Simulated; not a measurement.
# SiC+ (doublet): correlated methods under varied settings at distance Si1–C2 = 1.619 Å

Aim: run SiC+ (doublet) at one geometry under a spread of methods and options, and see what each costs and gives.

Computed with an electronic-structure code, Gaussian basis. Level: the settings change from run to run.

22 further runs of the same task are left out: 2 for a known fault of the program, 15 that didn't finish, 5 set aside as unsound or not needed.

**1. The system**

The geometry derives from a PBE0/def2-TZVP stationary point (not a proven minimum). One bond is set to the value named and the two fragments are kept rigid.

2 atoms, charge 1, spin multiplicity 2.

Atoms are counted from 1 here; the program's logs count them from 0.

Bond lengths: Si1–C2 1.619 Å.

**2. CASCI(7,7)/cc-pVDZ**

in.yaml reads:

```yaml
crystal:
  periodic: [false, false, false]
  atoms:
    - {symbol: Si, position_ang: [0.000000, 0.000000, 0.000000]}
    - {symbol: C, position_ang: [0.000000, 0.000000, 1.619000]}
basis:
  gaussian: {orbitals: cc-pVDZ}
total_charge: 1
magnetization: {spin_polarized: false, initial_magnetization: 1}
correlation: {active_space: {window: {electrons: 7, orbitals: 7}, fixed_orbitals: true}}
```

Command:

```bash
$ dft run in.yaml --threads 1 --pin off --events-out ev --progress --plain --max-ram 2393MiB
```

The program printed:

```text
Functional definition: HF
  name "HF"
  cite "Fock, Z. Phys. 61, 126 (1930) doi:10.1007/BF01340294"
  parent pbe
  exchange = exact_x
  correlation = 0
318 factors; integrals over basis functions are off by at most 1.1e-3 eV
mean field evaluation 1: about -8872.3094 eV, gradient 3.2e1 eV
mean field evaluation 2: about -8872.3139 eV, gradient 3.2e1 eV
mean field evaluation 4: about -8876.3170 eV, gradient 3.0e0 eV
mean field evaluation 8: about -8876.6265 eV, gradient 2.5e-1 eV
mean field evaluation 16: about -8876.6661 eV, gradient 4.9e-1 eV
mean field evaluation 32: about -8876.9825 eV, gradient 2.8e0 eV
mean field evaluation 64: about -8877.0816 eV, gradient 9.7e-4 eV
mean field evaluation 96: about -8871.3866 eV, gradient 4.5e-5 eV
mean field evaluation 128: about -8876.8068 eV, gradient 5.2e-3 eV
mean field evaluation 160: about -8877.0699 eV, gradient 7.2e-1 eV
mean field evaluation 192: about -8876.8066 eV, gradient 1.2e-1 eV
mean field evaluation 224: about -8876.6281 eV, gradient 2.9e-1 eV
mean field -8877.08159307 eV, -326.2267314433 hartree, gradient 1.7e-6 eV, S^2 0.750000; 22 other end points of the search recorded, 0 dependent functions left out
reference -8877.08159307 eV, -326.2267314433 hartree; 10, 9 occupied and 22, 23 virtual orbitals, 318 factors
state -8878.86033377 eV, -326.2920989584 hartree
Total energy: -8878.86033377 eV, -326.2920989584 hartree
```

Wall time 1.1 s (1 thread of AMD EPYC 7R43, shared host).

From the report: 304 determinants; active occupations 1.99, 1.88, 1.76, 0.98, 0.25, 0.11, 0.04.

**3. CASSCF(3,3)/STO-3G**

in.yaml reads:

```yaml
crystal:
  periodic: [false, false, false]
  atoms:
    - {symbol: Si, position_ang: [0.000000, 0.000000, 0.000000]}
    - {symbol: C, position_ang: [0.000000, 0.000000, 1.619000]}
basis:
  gaussian: {orbitals: STO-3G}
total_charge: 1
magnetization: {spin_polarized: false, initial_magnetization: 1}
correlation: {active_space: {window: {electrons: 3, orbitals: 3}}}
```

Same command.

The program printed:

```text
Functional definition: HF
  name "HF"
  cite "Fock, Z. Phys. 61, 126 (1930) doi:10.1007/BF01340294"
  parent pbe
  exchange = exact_x
  correlation = 0
156 factors; integrals over basis functions are off by at most 3.2e-5 eV
mean field evaluation 1: about -8770.9944 eV, gradient 2.9e1 eV
mean field evaluation 2: about -8771.0037 eV, gradient 2.9e1 eV
mean field evaluation 4: about -8774.8495 eV, gradient 3.1e0 eV
mean field evaluation 8: about -8775.1607 eV, gradient 7.8e-4 eV
mean field evaluation 16: about -8775.4384 eV, gradient 1.1e0 eV
mean field evaluation 32: about -8767.4191 eV, gradient 9.1e0 eV
mean field evaluation 64: about -8769.7722 eV, gradient 3.6e-4 eV
mean field evaluation 96: about -8774.9414 eV, gradient 1.1e-1 eV
mean field evaluation 128: about -8774.9405 eV, gradient 1.5e-5 eV
mean field evaluation 160: about -8775.1604 eV, gradient 2.8e-5 eV
mean field -8775.67910075 eV, -322.5002585836 hartree, gradient 8.3e-6 eV, S^2 0.750000; 16 other end points of the search recorded, 0 dependent functions left out
reference -8775.67910075 eV, -322.5002585836 hartree; 10, 9 occupied and 4, 5 virtual orbitals, 156 factors
state -8776.45263286 eV, -322.5286853642 hartree
Total energy: -8776.45263286 eV, -322.5286853642 hartree
```

Run time: 0.48 s. Hardware: 1 thread of AMD EPYC 7R43, shared host.

From the report: 9 determinants; active occupations 1.90, 1.00, 0.10.

**4. HF/cc-pVDZ**

in.yaml reads:

```yaml
crystal:
  periodic: [false, false, false]
  atoms:
    - {symbol: Si, position_ang: [0.000000, 0.000000, 0.000000]}
    - {symbol: C, position_ang: [0.000000, 0.000000, 1.619000]}
basis:
  gaussian: {orbitals: cc-pVDZ}
total_charge: 1
magnetization: {spin_polarized: true, initial_magnetization: 1}
hamiltonian: {xc: hf}
output: {forces: true, orbitals: {seedname: orbitals}}
```

Launched as before.

The program printed:

```text
Functional definition: HF
  name "HF"
  cite "Fock, Z. Phys. 61, 126 (1930) doi:10.1007/BF01340294"
  parent pbe
  exchange = exact_x
  correlation = 0
318 factors; integrals over basis functions are off by at most 1.1e-3 eV
mean field evaluation 1: about -8872.2622 eV, gradient 2.3e1 eV
mean field evaluation 2: about -8872.2669 eV, gradient 2.3e1 eV
mean field evaluation 4: about -8876.4872 eV, gradient 2.2e0 eV
mean field evaluation 8: about -8876.8066 eV, gradient 1.2e0 eV
mean field evaluation 16: about -8878.1305 eV, gradient 1.7e-5 eV
mean field evaluation 32: about -8877.0161 eV, gradient 2.9e0 eV
mean field evaluation 64: about -8878.1934 eV, gradient 3.1e0 eV
mean field evaluation 96: about -8877.2800 eV, gradient 5.0e0 eV
mean field evaluation 128: about -8875.3416 eV, gradient 3.5e0 eV
mean field evaluation 160: about -8876.7307 eV, gradient 6.5e-1 eV
mean field evaluation 192: about -8876.4882 eV, gradient 2.2e0 eV
mean field evaluation 224: about -8878.5889 eV, gradient 4.5e-1 eV
mean field evaluation 256: about -8878.4654 eV, gradient 1.1e0 eV
mean field evaluation 288: about -8871.9864 eV, gradient 5.1e0 eV
mean field evaluation 320: about -8876.6583 eV, gradient 7.9e-2 eV
mean field evaluation 352: about -8877.1230 eV, gradient 6.5e0 eV
mean field -8878.68646971 eV, -326.2857095720 hartree, gradient 1.0e-5 eV, S^2 1.956547; 13 other end points of the search recorded, 0 dependent functions left out
the calculation of the forces begins
reference -8878.68646971 eV, -326.2857095720 hartree; 10, 9 occupied and 22, 23 virtual orbitals, 318 factors
Total energy: -8878.68646971 eV, -326.2857095720 hartree
Atom 0 at     0.000000     0.000000     0.000000 Å, force    -0.000000     0.000000    -7.885489 eV/Å
Atom 1 at     0.000000     0.000000     1.619000 Å, force     0.000000    -0.000000     7.885489 eV/Å
Dipole moment:     0.002176    -0.000000    -0.249650 e Å
```

It took 1.4 s on 1 thread of AMD EPYC 7R43, shared host.

From the report: ⟨S²⟩ of the determinant 1.957 (pure doublet: 0.75). The determinant is far from a pure spin state, so its energy mixes those of several spin states (harmless only where they are near-degenerate, as at dissociation).

**5. BCCD on UHF/6-31G**

in.yaml reads:

```yaml
crystal:
  periodic: [false, false, false]
  atoms:
    - {symbol: Si, position_ang: [0.000000, 0.000000, 0.000000]}
    - {symbol: C, position_ang: [0.000000, 0.000000, 1.619000]}
basis:
  gaussian: {orbitals: 6-31G}
total_charge: 1
magnetization: {spin_polarized: true, initial_magnetization: 1}
correlation: {method: bccd, electrons: outside_noble_gas}
```

The command is unchanged.

The program printed:

```text
Functional definition: HF
  name "HF"
  cite "Fock, Z. Phys. 61, 126 (1930) doi:10.1007/BF01340294"
  parent pbe
  exchange = exact_x
  correlation = 0
267 factors; integrals over basis functions are off by at most 8.5e-5 eV
mean field evaluation 1: about -8870.7213 eV, gradient 2.2e1 eV
mean field evaluation 2: about -8870.7261 eV, gradient 2.2e1 eV
mean field evaluation 4: about -8874.7177 eV, gradient 2.3e0 eV
mean field evaluation 8: about -8874.8892 eV, gradient 9.7e-1 eV
mean field evaluation 16: about -8876.7223 eV, gradient 8.5e-4 eV
mean field evaluation 32: about -8876.7238 eV, gradient 4.6e-4 eV
mean field evaluation 64: about -8874.8369 eV, gradient 3.4e-3 eV
mean field evaluation 96: about -8875.9566 eV, gradient 2.2e0 eV
mean field evaluation 128: about -8872.4228 eV, gradient 1.6e1 eV
mean field evaluation 160: about -8876.2732 eV, gradient 1.3e0 eV
mean field evaluation 192: about -8876.3097 eV, gradient 1.8e0 eV
mean field evaluation 224: about -8876.3529 eV, gradient 9.1e-5 eV
mean field evaluation 256: about -8876.4879 eV, gradient 3.2e-3 eV
mean field evaluation 288: about -8876.7065 eV, gradient 1.1e-1 eV
mean field evaluation 320: about -8875.4219 eV, gradient 9.9e-4 eV
mean field evaluation 352: about -8876.7083 eV, gradient 1.2e-2 eV
mean field evaluation 384: about -8876.7030 eV, gradient 1.1e-1 eV
mean field evaluation 416: about -8873.7305 eV, gradient 3.1e-4 eV
mean field evaluation 448: about -8874.5593 eV, gradient 2.0e-2 eV
mean field evaluation 480: about -8875.3839 eV, gradient 8.6e-1 eV
mean field evaluation 512: about -8875.4921 eV, gradient 1.9e0 eV
mean field evaluation 544: about -8868.7041 eV, gradient 1.1e1 eV
mean field evaluation 576: about -8875.4931 eV, gradient 1.6e0 eV
mean field evaluation 608: about -8875.7854 eV, gradient 1.7e0 eV
mean field evaluation 640: about -8875.4323 eV, gradient 2.9e0 eV
mean field evaluation 672: about -8876.7027 eV, gradient 1.2e-1 eV
mean field evaluation 704: about -8876.7083 eV, gradient 3.3e-3 eV
mean field evaluation 736: about -8875.4754 eV, gradient 8.0e-1 eV
mean field evaluation 768: about -8875.6383 eV, gradient 8.6e-1 eV
mean field evaluation 800: about -8876.3033 eV, gradient 2.1e0 eV
mean field evaluation 832: about -8876.4832 eV, gradient 3.5e-2 eV
mean field -8876.72377165 eV, -326.2135817488 hartree, gradient 1.2e-6 eV, S^2 2.182502; 23 other end points of the search recorded, 0 dependent functions left out
determinant -8876.72377165 eV, -326.2135817488 hartree, with singles and doubles -8879.26613180 eV, -326.3070117609 hartree
determinant -8876.70832868 eV, -326.2130142299 hartree, with singles and doubles -8879.66561160 eV, -326.3216923727 hartree
determinant -8876.48788993 eV, -326.2049132554 hartree, with singles and doubles -8879.49772385 eV, -326.3155226116 hartree
determinant -8876.35290732 eV, -326.1999527360 hartree, with singles and doubles -8879.47263436 eV, -326.3146005902 hartree
determinant -8876.08443235 eV, -326.1900864627 hartree, with singles and doubles -8879.43588300 eV, -326.3132500024 hartree
determinant -8875.81447805 eV, -326.1801658252 hartree, with singles and doubles -8879.01010332 eV, -326.2976028878 hartree
determinant -8875.42193110 eV, -326.1657399909 hartree, with singles and doubles -8878.47342822 eV, -326.2778804415 hartree
determinant -8874.55926755 eV, -326.1340376901 hartree, with singles and doubles -8877.38970852 eV, -326.2380544774 hartree
determinant -8873.73045281 eV, -326.1035793102 hartree, with singles and doubles -8877.60181824 eV, -326.2458493658 hartree
determinant -8876.72377165 eV, -326.2135817488 hartree, with singles and doubles -8879.39930114 eV, -326.3119056437 hartree
determinant -8876.70832868 eV, -326.2130142299 hartree, with singles and doubles -8879.71896215 eV, -326.3236529694 hartree
determinant -8876.48788993 eV, -326.2049132554 hartree, with singles and doubles -8879.74292004 eV, -326.3245334054 hartree
determinant -8876.35290732 eV, -326.1999527360 hartree, with singles and doubles -8879.69740860 eV, -326.3228608912 hartree
determinant -8876.08443235 eV, -326.1900864627 hartree, with singles and doubles -8879.42096510 eV, -326.3127017797 hartree
determinant -8875.81447805 eV, -326.1801658252 hartree, with singles and doubles -8879.19482454 eV, -326.3043912676 hartree
determinant -8875.42193110 eV, -326.1657399909 hartree, with singles and doubles -8878.47808164 eV, -326.2780514518 hartree
determinant -8874.55926755 eV, -326.1340376901 hartree, with singles and doubles -8877.32600883 eV, -326.2357135568 hartree
determinant -8873.73045281 eV, -326.1035793102 hartree, with singles and doubles -8877.73935617 eV, -326.2509037914 hartree
6 core orbitals not correlated: weight in the atoms' cores, before any rotation towards them, 1.000 or more for the frozen orbitals, at most 0.000 for the correlated occupied ones
reference -8876.70832868 eV, -326.2130142299 hartree; 4, 3 occupied and 12, 13 virtual orbitals, 267 factors
second order -1.71445809 eV of doubles, -0.00000000 eV of singles
cycle   1  -2.97197706 eV  change    3.9e-2 eV  update   6.7e-2
cycle   2  -2.97726196 eV  change   -5.3e-3 eV  update   2.0e-2
cycle   3  -2.94392834 eV  change    3.3e-2 eV  update   1.3e-2
cycle   4  -2.93687607 eV  change    7.1e-3 eV  update   8.6e-3
cycle   5  -2.93202383 eV  change    4.9e-3 eV  update   6.9e-3
cycle   6  -2.92779576 eV  change    4.2e-3 eV  update   5.7e-3
cycle   7  -2.92589662 eV  change    1.9e-3 eV  update   4.3e-3
cycle   8  -2.92876478 eV  change   -2.9e-3 eV  update   3.4e-3
cycle   9  -2.93658838 eV  change   -7.8e-3 eV  update   2.8e-3
cycle  10  -2.94574231 eV  change   -9.2e-3 eV  update   2.3e-3
cycle  11  -2.95689054 eV  change   -1.1e-2 eV  update   1.8e-3
cycle  12  -2.96681127 eV  change   -9.9e-3 eV  update   1.2e-3
cycle  13  -2.96409117 eV  change    2.7e-3 eV  update   8.8e-4
cycle  14  -2.96799121 eV  change   -3.9e-3 eV  update   8.8e-4
cycle  15  -2.96887426 eV  change   -8.8e-4 eV  update   5.9e-4
cycle  16  -2.96974053 eV  change   -8.7e-4 eV  update   4.3e-4
cycle  17  -2.97018818 eV  change   -4.5e-4 eV  update   2.9e-4
cycle  18  -2.97036376 eV  change   -1.8e-4 eV  update   2.0e-4
cycle  19  -2.97034007 eV  change    2.4e-5 eV  update   1.6e-4
cycle  20  -2.97038261 eV  change   -4.3e-5 eV  update   1.2e-4
cycle  21  -2.97047259 eV  change   -9.0e-5 eV  update   8.4e-5
cycle  22  -2.97055502 eV  change   -8.2e-5 eV  update   5.9e-5
cycle  23  -2.97055911 eV  change   -4.1e-6 eV  update   4.2e-5
cycle  24  -2.97052886 eV  change    3.0e-5 eV  update   3.2e-5
cycle  25  -2.97049175 eV  change    3.7e-5 eV  update   2.5e-5
cycle  26  -2.97049736 eV  change   -5.6e-6 eV  update   1.8e-5
cycle  27  -2.97051888 eV  change   -2.2e-5 eV  update   1.3e-5
cycle  28  -2.97053785 eV  change   -1.9e-5 eV  update   8.8e-6
cycle  29  -2.97056753 eV  change   -3.0e-5 eV  update   7.1e-6
cycle  30  -2.97058618 eV  change   -1.9e-5 eV  update   5.0e-6
cycle  31  -2.97060392 eV  change   -1.8e-5 eV  update   3.9e-6
cycle  32  -2.97061879 eV  change   -1.5e-5 eV  update   2.7e-6
cycle  33  -2.97062677 eV  change   -8.0e-6 eV  update   1.9e-6
Total energy: -8879.67895545 eV, -326.3221827501 hartree
```

Wall time 3.1 s (1 thread of AMD EPYC 7R43, shared host).

From the report: ⟨S²⟩ of the determinant 1.944 (pure doublet: 0.75); correlation -2.9706 eV; largest double amplitude 0.24. The determinant is far from a pure spin state, so its energy mixes those of several spin states (harmless only where they are near-degenerate, as at dissociation).

**6. CASSCF(1,9)/def2-SVPD**

in.yaml reads:

```yaml
crystal:
  periodic: [false, false, false]
  atoms:
    - {symbol: Si, position_ang: [0.000000, 0.000000, 0.000000]}
    - {symbol: C, position_ang: [0.000000, 0.000000, 1.619000]}
basis:
  gaussian: {orbitals: def2-SVPD}
total_charge: 1
magnetization: {spin_polarized: false, initial_magnetization: 1}
hamiltonian: {pseudopotentials: {relativity: none}}
correlation: {active_space: {window: {electrons: 1, orbitals: 9}}}
```

Same command.

The program printed:

```text
Functional definition: HF
  name "HF"
  cite "Fock, Z. Phys. 61, 126 (1930) doi:10.1007/BF01340294"
  parent pbe
  exchange = exact_x
  correlation = 0
432 factors; integrals over basis functions are off by at most 5.5e-4 eV
mean field evaluation 1: about -8868.3746 eV, gradient 3.3e1 eV
mean field evaluation 2: about -8868.3803 eV, gradient 3.3e1 eV
mean field evaluation 4: about -8872.7130 eV, gradient 3.2e0 eV
mean field evaluation 8: about -8873.0762 eV, gradient 3.0e-1 eV
mean field evaluation 16: about -8873.1256 eV, gradient 1.1e0 eV
mean field evaluation 32: about -8873.5690 eV, gradient 2.8e-1 eV
mean field evaluation 64: about -8869.8724 eV, gradient 2.3e-6 eV
mean field evaluation 96: about -8867.8033 eV, gradient 9.0e-1 eV
mean field evaluation 128: about -8873.5721 eV, gradient 8.6e-5 eV
mean field evaluation 160: about -8873.4920 eV, gradient 2.3e0 eV
mean field evaluation 192: about -8873.4371 eV, gradient 9.8e-1 eV
mean field evaluation 224: about -8873.2709 eV, gradient 5.2e0 eV
mean field evaluation 256: about -8873.1172 eV, gradient 5.2e-1 eV
mean field evaluation 288: about -8873.0781 eV, gradient 1.9e-5 eV
mean field -8873.57207772 eV, -326.0977591331 hartree, gradient 1.0e-5 eV, S^2 0.750000; 22 other end points of the search recorded, 0 dependent functions left out
reference -8873.57207772 eV, -326.0977591331 hartree; 10, 9 occupied and 34, 35 virtual orbitals, 432 factors
state -8873.57207772 eV, -326.0977591331 hartree
Total energy: -8873.57207772 eV, -326.0977591331 hartree
```

Wall time 9 s (1 thread of AMD EPYC 7R43, shared host).

From the report: 9 determinants; active occupations 1.00, 0.00, 0.00, 0.00, 0.00, 0.00, 0.00, 0.00, 0.00. With so small a space the active step adds no correlation: the energy is the mean field's.

**7. HF/cc-pVDZ**

in.yaml reads:

```yaml
crystal:
  periodic: [false, false, false]
  atoms:
    - {symbol: Si, position_ang: [0.000000, 0.000000, 0.000000]}
    - {symbol: C, position_ang: [0.000000, 0.000000, 1.619000]}
basis:
  gaussian: {orbitals: cc-pVDZ}
total_charge: 1
magnetization: {spin_polarized: false, initial_magnetization: 1}
hamiltonian: {xc: hf}
output: {forces: true, orbitals: {seedname: orbitals}}
```

The command is unchanged.

The program printed:

```text
Functional definition: HF
  name "HF"
  cite "Fock, Z. Phys. 61, 126 (1930) doi:10.1007/BF01340294"
  parent pbe
  exchange = exact_x
  correlation = 0
318 factors; integrals over basis functions are off by at most 1.1e-3 eV
mean field evaluation 1: about -8872.3094 eV, gradient 3.2e1 eV
mean field evaluation 2: about -8872.3139 eV, gradient 3.2e1 eV
mean field evaluation 4: about -8876.3170 eV, gradient 3.0e0 eV
mean field evaluation 8: about -8876.6265 eV, gradient 2.5e-1 eV
mean field evaluation 16: about -8876.6661 eV, gradient 4.9e-1 eV
mean field evaluation 32: about -8877.0829 eV, gradient 8.9e-2 eV
mean field evaluation 64: about -8876.6277 eV, gradient 7.4e-1 eV
mean field evaluation 96: about -8876.6191 eV, gradient 8.1e-1 eV
mean field evaluation 128: about -8872.8328 eV, gradient 2.6e0 eV
mean field evaluation 160: about -8876.3119 eV, gradient 3.0e0 eV
mean field -8877.08159307 eV, -326.2267314433 hartree, gradient 3.6e-6 eV, S^2 0.750000; 9 other end points of the search recorded, 0 dependent functions left out
the calculation of the forces begins
reference -8877.08159307 eV, -326.2267314433 hartree; 10, 9 occupied and 22, 23 virtual orbitals, 318 factors
Total energy: -8877.08159307 eV, -326.2267314433 hartree
Atom 0 at     0.000000     0.000000     0.000000 Å, force    -0.000000     0.000000    -8.067280 eV/Å
Atom 1 at     0.000000     0.000000     1.619000 Å, force    -0.000000    -0.000000     8.067280 eV/Å
Dipole moment:    -0.000000    -0.000000    -0.008318 e Å
```

It took 0.73 s on 1 thread of AMD EPYC 7R43, shared host.

**8. NEVPT4(SD)(5,7)/def2-SVP**

in.yaml reads:

```yaml
crystal:
  periodic: [false, false, false]
  atoms:
    - {symbol: Si, position_ang: [0.000000, 0.000000, 0.000000]}
    - {symbol: C, position_ang: [0.000000, 0.000000, 1.619000]}
basis:
  gaussian: {orbitals: def2-SVP}
total_charge: 1
magnetization: {spin_polarized: false, initial_magnetization: 1}
correlation: {method: fic_nevpt4_sd, electrons: valence, active_space: {window: {electrons: 5, orbitals: 7}, states: [{multiplicity: 2, weights: [1, 0.5]}], root: 1}}
```

Launched as before.

The program printed:

```text
Functional definition: HF
  name "HF"
  cite "Fock, Z. Phys. 61, 126 (1930) doi:10.1007/BF01340294"
  parent pbe
  exchange = exact_x
  correlation = 0
504 factors; integrals over basis functions are off by at most 1.2e-7 eV
mean field evaluation 1: about -8868.2748 eV, gradient 3.3e1 eV
mean field evaluation 2: about -8868.2760 eV, gradient 3.3e1 eV
mean field evaluation 4: about -8872.6295 eV, gradient 3.2e0 eV
mean field evaluation 8: about -8872.9967 eV, gradient 2.9e-1 eV
mean field evaluation 16: about -8873.0413 eV, gradient 5.2e-1 eV
mean field evaluation 32: about -8873.4849 eV, gradient 1.2e-1 eV
mean field evaluation 64: about -8872.9981 eV, gradient 9.2e-1 eV
mean field evaluation 96: about -8870.5392 eV, gradient 1.8e1 eV
mean field evaluation 128: about -8870.0183 eV, gradient 1.8e0 eV
mean field evaluation 160: about -8873.0699 eV, gradient 5.5e0 eV
mean field evaluation 192: about -8873.3364 eV, gradient 3.5e0 eV
mean field evaluation 224: about -8872.9985 eV, gradient 1.8e-6 eV
mean field -8873.48557885 eV, -326.0945803581 hartree, gradient 2.0e-6 eV, S^2 0.750000; 22 other end points of the search recorded, 0 dependent functions left out
reference -8873.48557885 eV, -326.0945803581 hartree; 10, 9 occupied and 22, 23 virtual orbitals, 504 factors
state -8876.23023175 eV, -326.1954444920 hartree
state -8876.12342764 eV, -326.1915195133 hartree
state -8876.23023175 eV, -326.1954444920 hartree; corrected -8879.11287201 eV, -326.3013795675 hartree
state -8876.12342764 eV, -326.1915195133 hartree; corrected -8879.10867403 eV, -326.3012252946 hartree
Total energy: -8879.10867403 eV, -326.3012252946 hartree
```

Run time: 6.5 s. Hardware: 1 thread of AMD EPYC 7R43, shared host.

From the report: 186 determinants; active occupations (of the averaged states) 1.75, 1.55, 1.26, 0.25, 0.10, 0.07, 0.01.

[end of part 1 of 2]
